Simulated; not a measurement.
# SiNH₄ (doublet): trial inputs and their diagnosis at distance N1–H4 along a hydrogen transfer = 1.109 Å

2 inputs are run for SiNH₄ (doublet) as typed; the log has to tell whether the result can be used and what must change.

Program: an electronic-structure code, Gaussian basis. Level of theory: the settings change from run to run. These are calculated values, not measurements.

## 1. What is computed

The geometry derives from fragments relaxed apart (PBE0/def2-TZVP) and kept rigid, so it is no stationary point. A hydrogen atom is moved between rigid fragments.

6 atoms, charge 0, spin multiplicity 2.

Atoms are counted from 1 here; the program's logs count them from 0.

Bond lengths: N1–H2 1.012 Å, N1–H3 1.012 Å, N1–H4 1.109 Å, Si5–H6 1.532 Å. Angles: H2–N1–H3 107.1°, H2–N1–H4 107.1°, H3–N1–H4 107.1°.

Geometry (Å):

```xyz
6
charge 0, multiplicity 2
N    -1.9923    0.0200   -0.0192
H    -2.2896    0.9878   -0.0192
H    -2.2896   -0.3823    0.8610
H    -0.8833    0.0200   -0.0192
Si    1.1347    0.0200   -0.0192
H     1.5311   -1.4595   -0.0192
```

## 2. Input 1

File in.yaml:

```yaml
crystal:
  periodic: [false, false, false]
  atoms:
    - {symbol: N, position_ang: [-2.239591, 1.287807, 0.280764]}
    - {symbol: H, position_ang: [-2.289591, 0.987807, -0.019236]}
    - {symbol: H, position_ang: [-2.289591, -0.382326, 0.861023]}
    - {symbol: H, position_ang: [-0.883311, 0.019973, -0.019236]}
    - {symbol: Si, position_ang: [1.134689, 0.019973, -0.019236]}
    - {symbol: H, position_ang: [1.531123, -1.459540, -0.019236]}
basis:
  gaussian: {orbitals: cc-pVDZ}
magnetization: {spin_polarized: true, initial_magnetization: 1}
correlation: {method: mp2, electrons: valence}
scf: {lower_state_search: off}
output: {forces: true}
```

Command:

```sh
dft run in.yaml --threads 1 --pin off --events-out ev --progress --plain --max-ram 2393MiB
```

Log (excerpt; [...] marks lines left out):

```text
Functional definition: HF
  name "HF"
  cite "Fock, Z. Phys. 61, 126 (1930) doi:10.1007/BF01340294"
  parent pbe
[...]
493 factors; integrals over basis functions are off by at most 1.9e-3 eV
[...]
mean field -9357.88473862 eV, -343.8959211424 hartree, gradient 7.8e-6 eV, S^2 2.003123; 0 other end points of the search recorded, 0 dependent functions left out
6 core orbitals not correlated: weight in the atoms' cores, before any rotation towards them, 1.000 or more for the frozen orbitals, at most 0.000 for the correlated occupied ones
reference -9357.88473862 eV, -343.8959211424 hartree; 7, 6 occupied and 39, 40 virtual orbitals, 493 factors
second order -5.01672626 eV of doubles, -0.00000000 eV of singles
[...]
Total energy: -9362.90146488 eV, -344.0802824319 hartree
Atom 0 at    -2.239591     1.287807     0.280764 Å, force    34.108529   200.387111   205.633402 eV/Å
Atom 1 at    -2.289591     0.987807    -0.019236 Å, force   -34.327797  -202.317873  -205.528492 eV/Å
Atom 2 at    -2.289591    -0.382326     0.861023 Å, force     0.133879     1.953104    -0.174807 eV/Å
Atom 3 at    -0.883311     0.019973    -0.019236 Å, force     2.735500    -0.395387     0.088064 eV/Å
Atom 4 at     1.134689     0.019973    -0.019236 Å, force    -2.141674     0.428569    -0.036083 eV/Å
Atom 5 at     1.531123    -1.459540    -0.019236 Å, force    -0.508438    -0.055525     0.017917 eV/Å
Dipole moment:     0.326740    -0.374919    -0.214065 e Å
Checks for a lower state left out: starts, cluster_reference, orbital_swaps, neighbouring_geometries, increment
```

Wall time 0.93 s (1 thread of Arm Neoverse V1, shared host).

Diagnosis: The run converged, which proves nothing about the input. One atom lies on top of another. The shortest distance is 0.43 Å, against 1.01 Å in the geometry of step 1. Its energy belongs to another geometry. Fix: restore its position.

## 3. Input 2

File in.yaml:

```yaml
crystal:
  periodic: [false, false, false]
  atoms:
    - {symbol: N, position_ang: [-1.992311, 0.019973, -0.019236]}
    - {symbol: H, position_ang: [-2.289591, 0.987807, -0.019236]}
    - {symbol: H, position_ang: [-2.289591, -0.382326, 0.861023]}
    - {symbol: H, position_ang: [-0.883311, 0.019973, -0.019236]}
    - {symbol: Si, position_ang: [1.134689, 0.019973, -0.019236]}
    - {symbol: H, position_ang: [1.531123, -1.459540, -0.019236]}
basis:
  gaussian: {orbitals: def2-mTZVP}
magnetization: {spin_polarized: false, initial_magnetization: 1}
hamiltonian: {xc: pbe0}
correlation: {active_space: {window: {electrons: 3, orbitals: 3}}}
```

Same command.

Log:

```text
Error: invalid value for `correlation.active_space`: it starts from restricted Hartree–Fock orbitals; set hamiltonian.xc: hf without magnetization.spin_polarized
```

Run time: 0.03 s. Hardware: 1 thread of Arm Neoverse V1, shared host.

What is wrong: The run was refused. An active space is asked on a functional's orbitals. Fix: start from Hartree-Fock.

## 4. Summary

```csv
input,level,ended,cause,time
1,MP2 on UHF/cc-pVDZ,converged,one atom lies on top of another,0.93 s
2,"CASSCF(3,3)/def2-mTZVP",refused,an active space is asked on a functional's orbitals,0.03 s
```

1 converged, 1 refused. The input that converges on a wrong geometry or spin is the dangerous one: no error points at it, so geometry and ⟨S²⟩ have to be checked.
